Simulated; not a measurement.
# The chlorine atom (doublet): density functionals in def2-SVP, part 2 of 2

Gaussian basis; def2-SVP, all electrons in the functionals, frozen cores in the correlation of double hybrids and RPA. The steps go on from the part before.

## Step 15: wB97M-V (unrestricted)

File in.yaml:

```yaml
crystal:
  periodic: [false, false, false]
  atoms:
    - {symbol: Cl, position_ang: [0.000000, 0.000000, 0.000000]}
basis:
  gaussian: {orbitals: def2-SVP}
magnetization: {spin_polarized: true, initial_magnetization: 1}
hamiltonian: {xc: {name: wB97M-V}}
output: {orbitals: {seedname: orbitals}}
```

On the command line:

```bash
$ dft run in.yaml --threads 1 --pin off --events-out ev --progress --plain --max-ram 2393MiB
```

The program printed:

```text
Functional definition: wB97M-V
  name "wB97M-V"
  cite "Mardirossian & Head-Gordon, J. Chem. Phys. 144, 214110 (2016) doi:10.1063/1.4952647"
  cite "Becke, J. Chem. Phys. 107, 8554 (1997) doi:10.1063/1.475007"
  cite "Vydrov & Van Voorhis, J. Chem. Phys. 133, 244103 (2010) doi:10.1063/1.3521275"
  # Of w^i u^j: cxij and so on, Table III.
  parameter omega = 0.3/bohr
  parameter cx = 0.15
  parameter cx01 = 1.007
  parameter cx10 = 0.259
  parameter css00 = 0.443
  parameter css04 = -1.437
  parameter css10 = -4.535
  parameter css20 = -3.390
  parameter css43 = 4.278
  parameter cos00 = 1.000
  parameter cos10 = 1.358
  parameter cos20 = 2.924
  parameter cos21 = -8.812
  parameter cos60 = -1.390
  parameter cos61 = 9.142
  parameter b = 6.0
  parameter c = 0.01
  gx(w, u) = 1 - cx + cx01*u + cx10*w
  gss(w, u) = css00 + css04*u^4 + css10*w + css20*w^2 + css43*w^4*u^3
  gos(w, u) = cos00 + cos10*w + (cos20 + cos21*u)*w^2 + (cos60 + cos61*u)*w^6
  exchange = spin_sum(e_x_unif_sr(omega)*gx(b97_w, b97_u_x)) + cx*exact_x_sr(omega) + exact_x_lr(omega)
  correlation = spin_sum(e_c_pw_mod_same_spin*gss(b97_w, b97_u_same))
      + integral(e_c_pw_mod_opposite_spin*gos(b97_w_opposite, b97_u_opposite)) + vv10(b, c)
98 factors; integrals over basis functions are off by at most 9.6e-5 eV
35 factors; integrals over basis functions are off by at most 4.1e-5 eV
mean field evaluation 1: about -12516.3257 eV, gradient 2.3e0 eV
mean field evaluation 2: about -12516.3547 eV, gradient 4.4e-1 eV
mean field evaluation 4: about -12516.3563 eV, gradient 4.5e-1 eV
mean field evaluation 8: about -12516.3577 eV, gradient 1.6e-3 eV
mean field -12516.35765469 eV, -459.9676599179 hartree, gradient 3.4e-5 eV, S^2 0.751146; 0 other end points of the search recorded, 0 dependent functions left out
reference -12516.35766594 eV, -459.9676603312 hartree; 9, 8 occupied and 9, 10 virtual orbitals, 98 factors
Total energy: -12516.35766594 eV, -459.9676603312 hartree
```

Run time: 0.57 s. Hardware: 1 thread of Intel Xeon 6975P-C, shared host.

From the report: ⟨S²⟩ of the determinant 0.751 (pure doublet: 0.75).

## Step 16: HSE06 (unrestricted)

Edit in.yaml of step 15 so:

```diff
@@ -7,3 +7,2 @@
 magnetization: {spin_polarized: true, initial_magnetization: 1}
-hamiltonian: {xc: {name: wB97M-V}}
-output: {orbitals: {seedname: orbitals}}
+hamiltonian: {xc: {name: HSE06}}
```

Same command.

The program printed:

```text
Functional definition: HSE06
  name "HSE06"
  cite "Heyd, Scuseria & Ernzerhof, J. Chem. Phys. 118, 8207 (2003) doi:10.1063/1.1564060"
  cite "Krukau, Vydrov, Izmaylov & Scuseria, J. Chem. Phys. 125, 224106 (2006) doi:10.1063/1.2404663"
  cite "Heyd & Scuseria, J. Chem. Phys. 120, 7274 (2004) doi:10.1063/1.1668634"
  cite "Ernzerhof & Perdew, J. Chem. Phys. 109, 3313 (1998) doi:10.1063/1.476928"
  cite "Perdew, Burke & Ernzerhof, Phys. Rev. Lett. 77, 3865 (1996) doi:10.1103/PhysRevLett.77.3865"
  parent pbe
  parameter a = 0.25
  parameter omega = 0.11/bohr
  # The whole range is PBE's own exchange, as in plane waves. The composition of these papers is wPBEh.
  exchange = pbe_x - a*pbe_x_sr(omega) + a*exact_x_sr(omega)
  correlation = pbe_c
98 factors; integrals over basis functions are off by at most 9.6e-5 eV
14 factors; integrals over basis functions are off by at most 1.7e-6 eV
mean field evaluation 1: about -12512.5724 eV, gradient 3.0e0 eV
mean field evaluation 2: about -12512.6277 eV, gradient 7.2e-1 eV
mean field evaluation 4: about -12512.6309 eV, gradient 2.8e-1 eV
mean field evaluation 8: about -12512.6312 eV, gradient 3.6e-4 eV
mean field -12512.63124674 eV, -459.8307169517 hartree, gradient 3.7e-6 eV, S^2 0.752248; 0 other end points of the search recorded, 0 dependent functions left out
reference -12512.63125941 eV, -459.8307174171 hartree; 9, 8 occupied and 9, 10 virtual orbitals, 98 factors
Total energy: -12512.63125941 eV, -459.8307174171 hartree
```

Run time: 0.21 s. Hardware: 1 thread of Intel Xeon 6975P-C, shared host.

From the report: ⟨S²⟩ of the determinant 0.752 (pure doublet: 0.75).

## Step 17: B2PLYP (unrestricted)

Edit in.yaml of step 16 so:

```diff
@@ -7,2 +7,3 @@
 magnetization: {spin_polarized: true, initial_magnetization: 1}
-hamiltonian: {xc: {name: HSE06}}
+hamiltonian: {xc: {name: B2PLYP}}
+correlation: {electrons: outside_noble_gas}
```

The command is unchanged.

The program printed:

```text
Functional definition: B2PLYP
  name "B2PLYP"
  cite "Grimme, J. Chem. Phys. 124, 034108 (2006) doi:10.1063/1.2148954"
  cite "Becke, Phys. Rev. A 38, 3098 (1988) doi:10.1103/PhysRevA.38.3098"
  cite "Lee, Yang & Parr, Phys. Rev. B 37, 785 (1988) doi:10.1103/PhysRevB.37.785"
  parameter a = 0.53
  parameter c = 0.27
  exchange = (1 - a)*b88_x + a*exact_x
  correlation = (1 - c)*lyp_c + c*(mp2_os + mp2_ss)
98 factors; integrals over basis functions are off by at most 9.6e-5 eV
mean field evaluation 1: about -12512.0385 eV, gradient 3.2e0 eV
mean field evaluation 2: about -12512.0400 eV, gradient 3.2e0 eV
mean field evaluation 4: about -12512.1044 eV, gradient 5.9e-2 eV
mean field evaluation 8: about -12512.1045 eV, gradient 3.6e-3 eV
mean field -12512.10445936 eV, -459.8113578725 hartree, gradient 3.3e-6 eV, S^2 0.752979; 0 other end points of the search recorded, 0 dependent functions left out
5 core orbitals not correlated: weight in the atoms' cores, before any rotation towards them, 1.000 or more for the frozen orbitals, at most 0.000 for the correlated occupied ones
reference -12512.10453464 eV, -459.8113606391 hartree; 4, 3 occupied and 9, 10 virtual orbitals, 98 factors
second order -3.57383426 eV of doubles, -0.00000000 eV of singles
Total energy: -12513.06946989 eV, -459.8468213554 hartree
```

It took 0.18 s on 1 thread of Intel Xeon 6975P-C, shared host.

From the report: ⟨S²⟩ of the determinant 0.753 (pure doublet: 0.75).

## Step 18: PBE-QIDH (unrestricted)

Edit in.yaml of step 17 so:

```diff
@@ -7,3 +7,3 @@
 magnetization: {spin_polarized: true, initial_magnetization: 1}
-hamiltonian: {xc: {name: B2PLYP}}
+hamiltonian: {xc: {name: PBE-QIDH}}
 correlation: {electrons: outside_noble_gas}
```

The command is unchanged.

The program printed:

```text
Functional definition: PBE-QIDH
  name "PBE-QIDH"
  cite "Brémond, Sancho-García, Pérez-Jiménez & Adamo, J. Chem. Phys. 141, 031101 (2014) doi:10.1063/1.4890314"
  cite "Perdew, Burke & Ernzerhof, Phys. Rev. Lett. 77, 3865 (1996) doi:10.1103/PhysRevLett.77.3865"
  parameter a = 3^(-1/3)
  parameter c = 1/3
  exchange = (1 - a)*pbe_x + a*exact_x
  correlation = (1 - c)*pbe_c + c*(mp2_os + mp2_ss)
98 factors; integrals over basis functions are off by at most 9.6e-5 eV
mean field evaluation 1: about -12508.9275 eV, gradient 3.6e0 eV
mean field evaluation 2: about -12508.9290 eV, gradient 3.6e0 eV
mean field evaluation 4: about -12509.0137 eV, gradient 1.5e-1 eV
mean field evaluation 8: about -12509.0140 eV, gradient 9.3e-3 eV
mean field evaluation 16: about -12509.0140 eV, gradient 7.9e-7 eV
mean field -12509.01400139 eV, -459.6977856368 hartree, gradient 7.9e-7 eV, S^2 0.753815; 0 other end points of the search recorded, 0 dependent functions left out
5 core orbitals not correlated: weight in the atoms' cores, before any rotation towards them, 1.000 or more for the frozen orbitals, at most 0.000 for the correlated occupied ones
reference -12509.01400527 eV, -459.6977857795 hartree; 4, 3 occupied and 9, 10 virtual orbitals, 98 factors
second order -3.33555962 eV of doubles, -0.00000000 eV of singles
Total energy: -12510.12585848 eV, -459.7386456312 hartree
```

Run time: 0.21 s. Hardware: 1 thread of Intel Xeon 6975P-C, shared host.

From the report: ⟨S²⟩ of the determinant 0.754 (pure doublet: 0.75).

## Step 19: RPA-PBE

File in.yaml:

```yaml
crystal:
  periodic: [false, false, false]
  atoms:
    - {symbol: Cl, position_ang: [0.000000, 0.000000, 0.000000]}
basis:
  gaussian: {orbitals: def2-SVP}
magnetization: {spin_polarized: true, initial_magnetization: 1}
hamiltonian: {xc: {name: PBE}}
correlation: {method: rpa, electrons: outside_noble_gas}
```

The command is unchanged.

The program printed:

```text
Functional definition: PBE
  name "PBE"
  cite "Perdew, Burke & Ernzerhof, Phys. Rev. Lett. 77, 3865 (1996) doi:10.1103/PhysRevLett.77.3865"
  parent pbe
  parameter kappa = 0.804
  parameter beta = 0.06672455060314922
  exchange = pbe_x(kappa = kappa, mu = beta*pi^2/3)
  correlation = pbe_c(beta = beta)
98 factors; integrals over basis functions are off by at most 9.6e-5 eV
mean field evaluation 1: about -12511.6460 eV, gradient 3.4e0 eV
mean field evaluation 2: about -12511.6457 eV, gradient 3.4e0 eV
mean field evaluation 4: about -12511.7142 eV, gradient 3.6e-1 eV
mean field evaluation 8: about -12511.7143 eV, gradient 3.3e-4 eV
mean field evaluation 16: about -12511.7147 eV, gradient 7.3e-2 eV
mean field evaluation 32: about -12511.7143 eV, gradient 1.5e-4 eV
mean field -12511.71427973 eV, -459.7970190354 hartree, gradient 3.5e-6 eV, S^2 0.751591; 5 other end points of the search recorded, 0 dependent functions left out
5 core orbitals not correlated: weight in the atoms' cores, before any rotation towards them, 1.000 or more for the frozen orbitals, at most 0.000 for the correlated occupied ones
reference -12498.57704965 eV, -459.3142347347 hartree; 4, 3 occupied and 9, 10 virtual orbitals, 98 factors
Total energy: -12504.08341789 eV, -459.5165900351 hartree
```

It took 0.3 s on 1 thread of Intel Xeon 6975P-C, shared host.

From the report: ⟨S²⟩ of the determinant 0.752 (pure doublet: 0.75).

## Step 20: Side by side

```csv
functional,energy (eV),⟨S²⟩,time
SPW92,-12475.8873,0.751,0.15 s
PBE,-12511.7143,0.752,0.27 s
BLYP,-12516.8741,0.751,0.24 s
revPBE,-12514.6536,0.752,0.18 s
r2SCAN,-12516.1489,0.753,0.45 s
B97M-V,-12513.6593,0.752,0.69 s
PBE0,-12512.8438,0.752,0.18 s
B3LYP,-12517.4011,0.752,0.18 s
r2SCANh,-12516.1489,0.753,0.42 s
r2SCAN0,-12516.1507,0.753,0.48 s
BHLYP,-12517.1667,0.753,0.21 s
CAM-B3LYP,-12517.3652,0.752,0.24 s
wB97X-V,-12515.0908,0.752,0.54 s
wB97M-V,-12516.3577,0.751,0.57 s
HSE06,-12512.6313,0.752,0.21 s
B2PLYP,-12513.0695,0.753,0.18 s
PBE-QIDH,-12510.1259,0.754,0.21 s
RPA-PBE,-12504.0834,0.752,0.3 s
```

Orbital levels of the runs that wrote orbitals: PBE HOMO -7.55, LUMO -7.31 eV; PBE0 HOMO -9.15, LUMO -5.92 eV; wB97M-V HOMO -11.45, LUMO -3.56 eV.

## Step 21: Outcome

This closing draws on all 2 parts.

| quantity | value |
| --- | --- |
| spread of total energies | 41.5 eV |
| quickest, slowest | SPW92 0.15 s, B97M-V 0.69 s |

**Reading.** Total energies of different functionals can't be ranked; only differences within one functional count. These atomic energies are the zero for atomisation energies at the same level.
